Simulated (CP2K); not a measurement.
**A workflow on C4H8O (isobutyraldehyde)**

We compute a geometry optimisation (MNDO), then the harmonic vibrations of C4H8O (isobutyraldehyde). 

The calculation is run with CP2K 2026.2.

3 further runs of the same task are left out: 1 that didn't finish, 2 set aside as unsound or not needed.

**The experiment to reproduce.**

From CRC Handbook of Chemistry and Physics, for the gas at 298.15 K: heat of formation -51.6 kcal/mol.

How close the calculation comes is told below.

## (1) The molecule

The species is C4H8O (13 atoms), meant as a singlet with charge 0. SMILES: `CC(C)C=O`. The shape is that of a GFN2-xTB optimisation. This is one conformer, not always the lowest. The run starts from this shape.

Bond lengths: C1–C2 1.531 Å, C2–C3 1.525 Å, C2–C4 1.507 Å, C4–O5 1.198 Å, C1–H6 1.087 Å, C1–H7 1.088 Å, C1–H8 1.088 Å, C2–H9 1.098 Å, C3–H10 1.087 Å, C3–H11 1.087 Å, C3–H12 1.087 Å, C4–H13 1.111 Å. Some angles: C1–C2–C3 112.0°, C1–C2–C4 109.6°, C3–C2–C4 111.4°, C2–C4–O5 126.1°, C1–C2–H9 108.2°, C3–C2–H9 109.5°, C4–C2–H9 105.8°, C2–C1–H6 110.0°, C2–C1–H7 110.9°, C2–C1–H8 110.2°.

## (2) A structure relaxation at MNDO (run 1)

Contents of molecule.xyz:

```xyz
13

C     -1.385560    -0.067210     0.180130
C      0.125590    -0.306900     0.231760
C      0.748900    -0.324880    -1.159400
C      0.771900     0.731660     1.111110
O      1.728540     1.395930     0.831990
H     -1.866230    -0.848930    -0.402150
H     -1.812930    -0.067850     1.180330
H     -1.598910     0.891120    -0.288340
H      0.303530    -1.271410     0.726360
H      0.578640     0.627110    -1.656770
H      1.822220    -0.481220    -1.087670
H      0.315620    -1.118690    -1.762310
H      0.268690     0.841280     2.094970
```

Contents of mol.inp:

```
&global
 project_name mol
 run_type GEO_OPT
 print_level LOW
&end global

&force_eval
 method Quickstep
 &dft
  &qs
   method MNDO
   eps_default 1.0E-10
   &se
    &coulomb
     cutoff [angstrom] 50
     rc_range [angstrom] 0
    &end coulomb
    &exchange
     cutoff [angstrom] 50
     rc_range [angstrom] 0
    &end exchange
   &end se
  &end qs
  &poisson
   periodic NONE
   poisson_solver ANALYTIC
  &end poisson
  &scf
   scf_guess ATOMIC
   eps_scf 1.0E-07
   max_scf 150
   added_mos 2
   &diagonalization
    algorithm STANDARD
   &end diagonalization
   &mixing
    method DIRECT_P_MIXING
    alpha 0.4
   &end mixing
  &end scf
  &print
   &moments
    periodic F
    reference COM
    max_moment 1
   &end moments
   &mulliken OFF
   &end mulliken
   &hirshfeld OFF
   &end hirshfeld
  &end print
 &end dft
 &subsys
  &cell
   abc 15.7 14.7 15.9
   periodic NONE
  &end cell
  &topology
   coord_file_name molecule.xyz
   coord_file_format XYZ
   &center_coordinates
   &end center_coordinates
  &end topology
 &end subsys
&end force_eval

&motion
 &geo_opt
  optimizer BFGS
  max_iter 100
  max_force 1.0E-04
  rms_force 6.7E-05
 &end geo_opt
 &print
  &trajectory
   &each
    geo_opt 1
   &end each
  &end trajectory
  &forces ON
   &each
    geo_opt 1
   &end each
  &end forces
  &restart OFF
  &end restart
  &restart_history OFF
  &end restart_history
 &end print
&end motion
```

The run is started by

```sh
$ OMP_NUM_THREADS=1 cp2k.psmp -i mol.inp -o mol.out
```

The program printed:

```text
CP2K| version string:                                       CP2K version 2026.2
[...]
 GLOBAL| Method name                                                        CP2K
[...]
 GLOBAL| Run type                                                        GEO_OPT
[...]
                             - Atoms:                                         13
[...]
                             - Spherical basis functions:                     28
[...]
 Number of electrons:                                                         30
[...]
     1 P_Mix/Diag. 0.40E+00    0.0     0.83813549       -25.4974079326 -2.55E+01
[...]
  *** SCF run converged in    24 steps ***
[...]
 ENERGY| Total FORCE_EVAL ( QS ) energy [hartree]            -34.815545226857743
[...]
 OPT| Step number                                                              0
[...]
 OPT| Total energy [hartree]                                      -34.8155452269
[...]
 OPT| Step number                                                             66
[...]
 OPT| Total energy [hartree]                                      -34.8238646932
[...]
 OPT| Step number                                                             67
[...]
 OPT| Total energy [hartree]                                      -34.8238647339
[...]
 ***                    GEOMETRY OPTIMIZATION COMPLETED                      ***
[...]
    15 DIIS/Diag.  0.78E-07    0.0     0.00000006       -34.8238647339 -2.13E-14
  *** SCF run converged in    15 steps ***
  Core-core repulsion energy [eV]:                           2329.99527530788873
  Core Hamiltonian energy [eV]:                             -1465.08096832915498
  Two-electron integral energy [eV]:                        -3625.03971524224744
  Electronic energy [eV]:                                   -3277.60082595027916
  Total energy [eV]:                                         -947.60555064239020
  Atomic reference energy [eV]:                               945.42067626569815
  Heat of formation [kcal/mol]:                               -50.38440406234299
[...]
 SE_DIPOLE| Moment [Debye]          0.60948783       2.16600565      -0.18496819
 SE_DIPOLE| Derivative [a.u.]       0.00000000       0.00000000       0.00000000
 ENERGY| Total FORCE_EVAL ( QS ) energy [hartree]            -34.823864733879553
[...]
```

Run time: 4.8 s. Hardware: 1 thread of Intel Xeon Platinum 8488C (Sapphire Rapids), shared host; peak memory 0.19 GiB.

Steps, from the record of the run:

```tsv
step	energy from the first frame kept (eV)	largest force (eV/Å)
1	0.0000	0.6192
4	-0.0285	0.1467
7	-0.0313	0.0319
10	-0.0341	0.3947
13	-0.0363	0.7014
16	-0.0441	0.4279
19	-0.0476	0.0589
22	-0.0495	0.1145
25	-0.0516	0.0728
28	-0.0537	0.0700
31	-0.0551	0.0957
34	-0.0562	0.0994
37	-0.0573	0.0843
40	-0.0582	0.0585
43	-0.0592	0.0192
46	-0.0603	0.0865
49	-0.0608	0.1732
52	-0.0625	0.0792
55	-0.0635	0.0970
58	-0.0615	0.5024
61	-0.0648	0.2182
64	-0.0654	0.0434
67	-0.0654	0.0042
68	-0.0654	0.0042
```

After the run. Bond lengths: C1–C2 1.541 Å, C2–C3 1.541 Å, C2–C4 1.536 Å, C4–O5 1.220 Å, C1–H6 1.109 Å, C1–H7 1.109 Å, C1–H8 1.108 Å, C2–H9 1.121 Å, C3–H10 1.108 Å, C3–H11 1.109 Å, C3–H12 1.109 Å, C4–H13 1.111 Å. Some angles: C1–C2–C3 113.3°, C1–C2–C4 111.9°, C3–C2–C4 112.2°, C2–C4–O5 125.5°, C1–C2–H9 106.5°, C3–C2–H9 106.5°, C4–C2–H9 105.9°, C2–C1–H6 110.6°, C2–C1–H7 110.8°, C2–C1–H8 112.4°.

## (3) Vibrational wavenumbers at MNDO (run 2)

Contents of molecule.xyz:

```xyz
13

C      6.452502     7.444923     7.827516
C      7.920257     7.023529     8.033404
C      8.675927     6.784655     6.712103
C      8.669204     7.990213     8.962986
O      8.924092     9.157454     8.714756
H      5.894492     6.659874     7.277423
H      5.943045     7.588134     8.802605
H      6.359966     8.388724     7.254543
H      7.896736     6.038987     8.568273
H      8.716511     7.692052     6.077641
H      9.718503     6.459950     6.907980
H      8.187143     5.982345     6.122438
H      8.977669     7.530055     9.926149
```

Contents of run.inp:

```
&FORCE_EVAL
    METHOD Quickstep
    &DFT
        CHARGE 0
        MULTIPLICITY 1
        &QS
            METHOD MNDO
            EPS_DEFAULT 1.0E-10
            &SE
                &COULOMB
                    CUTOFF [angstrom] 50
                    RC_RANGE [angstrom] 0
                &END COULOMB
                &EXCHANGE
                    CUTOFF [angstrom] 50
                    RC_RANGE [angstrom] 0
                &END EXCHANGE
            &END SE
        &END QS
        &POISSON
            PERIODIC NONE
            POISSON_SOLVER ANALYTIC
        &END POISSON
        &SCF
            SCF_GUESS ATOMIC
            EPS_SCF 1.0E-08
            MAX_SCF 150
            ADDED_MOS 2
            &DIAGONALIZATION
                ALGORITHM STANDARD
            &END DIAGONALIZATION
            &MIXING
                METHOD DIRECT_P_MIXING
                ALPHA 0.4
            &END MIXING
        &END SCF
        &PRINT
            &MOMENTS
                PERIODIC F
                REFERENCE COM
                MAX_MOMENT 1
            &END MOMENTS
            &MULLIKEN OFF
            &END MULLIKEN
            &HIRSHFELD OFF
            &END HIRSHFELD
        &END PRINT
    &END DFT
    &SUBSYS
        &CELL
            ABC [angstrom] 15.8 15.2 15.8
            PERIODIC NONE
        &END CELL
        &TOPOLOGY
            COORD_FILE_NAME molecule.xyz
            COORD_FILE_FORMAT XYZ
            &CENTER_COORDINATES
            &END CENTER_COORDINATES
        &END TOPOLOGY
    &END SUBSYS
&END FORCE_EVAL

&VIBRATIONAL_ANALYSIS
    DX 0.01
    INTENSITIES T
    NPROC_REP 1
    &PRINT
        &PROGRAM_RUN_INFO ON
        &END PROGRAM_RUN_INFO
    &END PRINT
&END VIBRATIONAL_ANALYSIS

&GLOBAL
    PROJECT_NAME run
    RUN_TYPE VIBRATIONAL_ANALYSIS
    PRINT_LEVEL LOW
&END GLOBAL
```

The run is started by

```sh
$ OMP_NUM_THREADS=1 cp2k.psmp -i run.inp -o run.out
```

The program printed:

```text
CP2K| version string:                                       CP2K version 2026.2
[...]
 GLOBAL| Method name                                                        CP2K
[...]
 GLOBAL| Run type                                           VIBRATIONAL_ANALYSIS
[...]
                             - Atoms:                                         13
[...]
                             - Spherical basis functions:                     28
[...]
  Dipole moment [Debye]
    X=    0.00060381 Y=    0.00414264 Z=    0.00118187     Total=     0.00435004
 VIB| REPLICA Nr.    1- Energy and Forces for particle:    6  coordinate: Z - DZ
[...]
 VIB|Frequency (cm^-1)  4.3396663454E+01    1.6393266976E+02    1.8214157385E+02
 VIB|IR int (KM/Mole)   9.7800294151E+00    4.9120786856E-02    1.5240376961E-01
[...]
 VIB|Frequency (cm^-1)  3.2615051632E+03    3.2637518817E+03    3.2697575351E+03
 VIB|IR int (KM/Mole)   1.0199899127E+01    2.5626637244E+01    3.3674519060E+00
[...]
 VIB|Frequency (cm^-1)  3.2733725485E+03    3.3438677162E+03    3.3446784123E+03
 VIB|IR int (KM/Mole)   2.3050596122E+01    9.5834010987E+00    3.2363569829E+00
[...]
```

It took 7.5 s on 1 thread of Intel Xeon Platinum 8488C (Sapphire Rapids), shared host; peak memory 0.19 GiB.

## (4) What came out

| quantity | value |
| --- | --- |
| run 1, MNDO: total energy at the end | -34.82386 Eh |
| run 1, MNDO: dipole moment | 2.26 D |
| run 1, MNDO: heat of formation | -50.4 kcal/mol |
| run 2, MNDO: lowest harmonic wavenumber | 43 cm⁻¹ |
| run 2, MNDO: highest harmonic wavenumber | 3345 cm⁻¹ |
| run 2, MNDO: zero-point energy | 311.6 kJ/mol |

**Reading.** The optimisation (run 1, MNDO) took 67 steps. The measured heat of formation at 298 K is -51.6 kcal/mol (CRC Handbook of Chemistry and Physics); the method is off by +1.2 kcal/mol. All 33 modes (run 2, MNDO) are real, so the shape is a minimum at this level.
